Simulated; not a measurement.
# H₃S+ (singlet): one geometry, many settings at a displaced geometry (v2)

Aim: run H₃S+ (singlet) at one geometry under a spread of methods and options, and see what each costs and gives.

Computed with an electronic-structure code, Gaussian basis. Level: the settings change from run to run.

12 further runs of the same task are left out: 6 that didn't finish, 6 set aside as unsound or not needed.

### Step 1. What is computed

The geometry is a PBE0/def2-TZVP stationary point (not a proven minimum) with its atoms shifted at random (size 0.100 Å).

4 atoms, charge 1, spin multiplicity 1.

Atoms are counted from 1 here; the program's logs count them from 0.

Bond lengths: S1–H2 1.229 Å, S1–H3 1.383 Å, S1–H4 1.430 Å. Angles: H2–S1–H3 93.5°, H2–S1–H4 91.0°, H3–S1–H4 93.3°.

### Step 2. CISD/def2-SVPD

Input file in.yaml:

```yaml
crystal:
  periodic: [false, false, false]
  atoms:
    - {symbol: S, position_ang: [0.007788, 0.002735, -0.063510]}
    - {symbol: H, position_ang: [0.985968, 0.023263, 0.679639]}
    - {symbol: H, position_ang: [-0.669013, 0.966140, 0.661317]}
    - {symbol: H, position_ang: [-0.564724, -1.076417, 0.679451]}
basis:
  gaussian: {orbitals: def2-SVPD}
total_charge: 1
correlation: {active_space: {ras: {orbitals: [4, 0, 42], electrons: 8, max_holes: 2, max_particles: 2}, fixed_orbitals: true}}
scf: {lower_state_search: full}
```

On the command line:

```bash
dft run in.yaml --threads 1 --pin off --events-out ev --progress --plain --max-ram 2393MiB
```

The log of the run:

```text
Functional definition: HF
  name "HF"
  cite "Fock, Z. Phys. 61, 126 (1930) doi:10.1007/BF01340294"
  parent pbe
  exchange = exact_x
  correlation = 0
486 factors; integrals over basis functions are off by at most 9.6e-4 eV
mean field evaluation 1: about -10852.0172 eV, gradient 1.6e1 eV
mean field evaluation 2: about -10852.0182 eV, gradient 1.6e1 eV
mean field evaluation 4: about -10852.9520 eV, gradient 1.4e0 eV
mean field evaluation 8: about -10852.9682 eV, gradient 2.2e-4 eV
mean field -10852.96820161 eV, -398.8392250030 hartree, gradient 2.5e-6 eV, S^2 0.000000; 0 other end points of the search recorded, 0 dependent functions left out
reference -10852.96820161 eV, -398.8392250030 hartree; 9, 9 occupied and 42, 42 virtual orbitals, 486 factors
state -10857.62123277 eV, -399.0102207445 hartree
Total energy: -10857.62123277 eV, -399.0102207445 hartree
```

It took 3 s on 1 thread of Intel Xeon at 2.50GHz, shared host.

From the report: 38,893 determinants.

### Step 3. HF/def2-TZVP

Input file in.yaml:

```yaml
crystal:
  periodic: [false, false, false]
  atoms:
    - {symbol: S, position_ang: [0.007788, 0.002735, -0.063510]}
    - {symbol: H, position_ang: [0.985968, 0.023263, 0.679639]}
    - {symbol: H, position_ang: [-0.669013, 0.966140, 0.661317]}
    - {symbol: H, position_ang: [-0.564724, -1.076417, 0.679451]}
basis:
  gaussian: {orbitals: def2-TZVP}
total_charge: 1
magnetization: {spin_polarized: false}
hamiltonian: {xc: hf}
output: {forces: true, orbitals: {seedname: orbitals}}
```

Launched as before.

The log of the run, cut to the lines that bear on the results:

```text
Functional definition: HF
  name "HF"
  cite "Fock, Z. Phys. 61, 126 (1930) doi:10.1007/BF01340294"
  parent pbe
[...]
454 factors; their error is unknown
[...]
mean field -10856.67411869 eV, -398.9754149440 hartree, gradient 1.6e-5 eV, S^2 0.000000; 0 other end points of the search recorded, 0 dependent functions left out
[...]
reference -10856.67411869 eV, -398.9754149440 hartree; 9, 9 occupied and 46, 46 virtual orbitals, 454 factors
Total energy: -10856.67411869 eV, -398.9754149440 hartree
Atom 0 at     0.007788     0.002735    -0.063510 Å, force    -4.583149    -0.975747    -0.158465 eV/Å
Atom 1 at     0.985968     0.023263     0.679639 Å, force     3.521951     0.222395     2.199726 eV/Å
Atom 2 at    -0.669013     0.966140     0.661317 Å, force     0.453466    -0.643358    -0.739924 eV/Å
Atom 3 at    -0.564724    -1.076417     0.679451 Å, force     0.607733     1.396710    -1.301337 eV/Å
Dipole moment:    -0.053741    -0.014839     0.329519 e Å
```

Wall time 1.4 s (1 thread of Intel Xeon at 2.50GHz, shared host).

### Step 4. MRCISD+Q(2,2)/cc-pVDZ

in.yaml: that of step 3 with these lines changed.

```diff
@@ -8,6 +8,4 @@
 basis:
-  gaussian: {orbitals: def2-TZVP}
+  gaussian: {orbitals: cc-pVDZ}
 total_charge: 1
-magnetization: {spin_polarized: false}
-hamiltonian: {xc: hf}
-output: {forces: true, orbitals: {seedname: orbitals}}
+correlation: {method: fic_mrcisd_q, electrons: valence, active_space: {window: {electrons: 2, orbitals: 2}}}
```

Launched as before.

The log of the run, cut to the lines that bear on the results:

```text
Functional definition: HF
  name "HF"
  cite "Fock, Z. Phys. 61, 126 (1930) doi:10.1007/BF01340294"
  parent pbe
[...]
321 factors; integrals over basis functions are off by at most 1.3e-3 eV
[...]
mean field -10856.23505905 eV, -398.9592797995 hartree, gradient 8.6e-6 eV, S^2 0.000000; 0 other end points of the search recorded, 0 dependent functions left out
reference -10856.23505905 eV, -398.9592797995 hartree; 9, 9 occupied and 24, 24 virtual orbitals, 321 factors
state -10856.72064622 eV, -398.9771247990 hartree
contracted CI cycle   1: correlation 0.00000000 eV, 0.0000000000 hartree, residual 1.66e1 eV
contracted CI cycle   2: correlation -3.96130697 eV, -0.1455753462 hartree, residual 2.63e0 eV
contracted CI cycle   3: correlation -4.07175994 eV, -0.1496344178 hartree, residual 6.63e-1 eV
contracted CI cycle   4: correlation -4.07907790 eV, -0.1499033481 hartree, residual 1.85e-1 eV
contracted CI cycle   5: correlation -4.07964875 eV, -0.1499243264 hartree, residual 5.82e-2 eV
contracted CI cycle   6: correlation -4.07970852 eV, -0.1499265229 hartree, residual 1.94e-2 eV
contracted CI cycle   7: correlation -4.07971486 eV, -0.1499267558 hartree, residual 6.16e-3 eV
contracted CI cycle   8: correlation -4.07971546 eV, -0.1499267777 hartree, residual 1.90e-3 eV
contracted CI cycle   9: correlation -4.07971552 eV, -0.1499267799 hartree, residual 5.65e-4 eV
state -10856.72064622 eV, -398.9771247990 hartree; corrected -10861.08083446 eV, -399.1373587614 hartree
Total energy: -10861.08083446 eV, -399.1373587614 hartree
```

It took 2.5 s on 1 thread of Intel Xeon at 2.50GHz, shared host.

From the report: 4 determinants; active occupations 1.97, 0.03.

### Step 5. CCSD on RHF/def2-TZVP

in.yaml: that of step 4 with these lines changed.

```diff
@@ -8,4 +8,6 @@
 basis:
-  gaussian: {orbitals: cc-pVDZ}
+  gaussian: {orbitals: def2-TZVP}
 total_charge: 1
-correlation: {method: fic_mrcisd_q, electrons: valence, active_space: {window: {electrons: 2, orbitals: 2}}}
+magnetization: {spin_polarized: false}
+hamiltonian: {pseudopotentials: {relativity: scalar}}
+correlation: {method: ccsd, electrons: all, diis_vectors: 2}
```

Launched as before.

The log of the run, cut to the lines that bear on the results:

```text
Functional definition: HF
  name "HF"
  cite "Fock, Z. Phys. 61, 126 (1930) doi:10.1007/BF01340294"
  parent pbe
[...]
370 factors; integrals over basis functions are off by at most 1.1e-3 eV
[...]
mean field -10882.90500735 eV, -399.9393823221 hartree, gradient 2.6e-6 eV, S^2 0.000000; 0 other end points of the search recorded, 0 dependent functions left out
reference -10882.90500735 eV, -399.9393823221 hartree; 9, 9 occupied and 46, 46 virtual orbitals, 370 factors
second order -7.55552119 eV of doubles, -0.00000000 eV of singles
cycle   1  -8.08164084 eV  change   -5.3e-1 eV  update   5.2e-2
[...]
cycle   8  -8.29617393 eV  change    9.7e-7 eV  update   1.7e-5
Total energy: -10891.20118128 eV, -400.2442610908 hartree
Relativity: scalar
```

Wall time 3.1 s (1 thread of Intel Xeon at 2.50GHz, shared host).

From the report: correlation -8.2962 eV; T1 0.008; largest double amplitude 0.05.

### Step 6. CCSD(T) on RHF/x2c-TZVPPall

in.yaml: that of step 5 with these lines changed.

```diff
@@ -8,6 +8,5 @@
 basis:
-  gaussian: {orbitals: def2-TZVP}
+  gaussian: {orbitals: x2c-TZVPPall}
 total_charge: 1
 magnetization: {spin_polarized: false}
-hamiltonian: {pseudopotentials: {relativity: scalar}}
-correlation: {method: ccsd, electrons: all, diis_vectors: 2}
+correlation: {method: ccsd_t, electrons: outside_noble_gas}
```

Same command.

The log of the run, cut to the lines that bear on the results:

```text
Functional definition: HF
  name "HF"
  cite "Fock, Z. Phys. 61, 126 (1930) doi:10.1007/BF01340294"
  parent pbe
[...]
475 factors; integrals over basis functions are off by at most 6.1e-4 eV
[...]
mean field -10886.16010124 eV, -400.0590048161 hartree, gradient 6.7e-6 eV, S^2 0.000000; 0 other end points of the search recorded, 0 dependent functions left out
5 core orbitals not correlated: weight in the atoms' cores, before any rotation towards them, 1.000 or more for the frozen orbitals, at most 0.000 for the correlated occupied ones
reference -10886.16010124 eV, -400.0590048161 hartree; 4, 4 occupied and 75, 75 virtual orbitals, 475 factors
second order -5.12135257 eV of doubles, -0.00000000 eV of singles
cycle   1  -5.65870563 eV  change   -5.4e-1 eV  update   5.1e-2
[...]
cycle   8  -5.86356821 eV  change   -1.3e-6 eV  update   8.2e-6
perturbative correction -0.19994501 eV, -0.0073478436 hartree
Total energy: -10892.22361446 eV, -400.2818348169 hartree
Relativity: scalar
```

Wall time 5.5 s (1 thread of Intel Xeon at 2.50GHz, shared host).

From the report: correlation -6.0635 eV; T1 0.011; largest double amplitude 0.05.

### Step 7. BCCD on RHF/cc-pVTZ

in.yaml: that of step 6 with these lines changed.

```diff
@@ -8,5 +8,6 @@
 basis:
-  gaussian: {orbitals: x2c-TZVPPall}
+  gaussian: {orbitals: cc-pVTZ}
 total_charge: 1
 magnetization: {spin_polarized: false}
-correlation: {method: ccsd_t, electrons: outside_noble_gas}
+correlation: {method: bccd, electrons: outside_noble_gas}
+accuracy: high
```

The command is unchanged.

The log of the run, cut to the lines that bear on the results:

```text
Functional definition: HF
  name "HF"
  cite "Fock, Z. Phys. 61, 126 (1930) doi:10.1007/BF01340294"
  parent pbe
[...]
1295 factors; integrals over basis functions are off by at most 3.4e-9 eV
[...]
mean field -10856.81506170 eV, -398.9805945041 hartree, gradient 3.2e-8 eV, S^2 0.000000; 0 other end points of the search recorded, 0 dependent functions left out
5 core orbitals not correlated: weight in the atoms' cores, before any rotation towards them, 1.000 or more for the frozen orbitals, at most 0.000 for the correlated occupied ones
reference -10856.81506170 eV, -398.9805945041 hartree; 4, 4 occupied and 67, 67 virtual orbitals, 1295 factors
second order -5.11689847 eV of doubles, -0.00000000 eV of singles
cycle   1  -5.65854403 eV  change   -5.4e-1 eV  update   5.1e-2
[...]
cycle  21  -5.84644988 eV  change  -6.0e-10 eV  update  2.4e-10
Total energy: -10862.66151158 eV, -399.1954475741 hartree
```

Run time: 15 s. Hardware: 1 thread of Intel Xeon at 2.50GHz, shared host; peak memory 0.4 GiB.

From the report: correlation -5.8464 eV; largest double amplitude 0.05.

### Step 8. The runs in one table

Where basis and cores are those of an earlier RCCSDT(Q)/cc-pVTZ run (-10862.8913 eV), and the state is the same kind, the miss against it is given.

| level | correlated | functions | energy (eV) | from RCCSDT(Q) (meV) | time |
| --- | --- | --- | --- | --- | --- |
| CISD/def2-SVPD | valence | 51 | -10857.6212 |  | 3 s |
| HF/def2-TZVP |  | 55 | -10856.6741 |  | 1.4 s |
| MRCISD+Q(2,2)/cc-pVDZ | valence | 33 | -10861.0808 |  | 2.5 s |
| CCSD on RHF/def2-TZVP (relativity set) | all | 55 | -10891.2012 |  | 3.1 s |
| CCSD(T) on RHF/x2c-TZVPPall | outside noble gas | 84 | -10892.2236 |  | 5.5 s |
| BCCD on RHF/cc-pVTZ | outside noble gas | 76 | -10862.6615 | 229.8 | 15 s |

### Step 9. Outcome

| quantity | value |
| --- | --- |
| runs | 6 |
| quickest | HF/def2-TZVP, 1.4 s |
| slowest | BCCD on RHF/cc-pVTZ, 15 s |

What this shows: Total energies in different bases, with other cores or another treatment of relativity can't be set against each other. BCCD on RHF/cc-pVTZ took 11 times as long as HF/def2-TZVP; the jobs differ in more than the method.
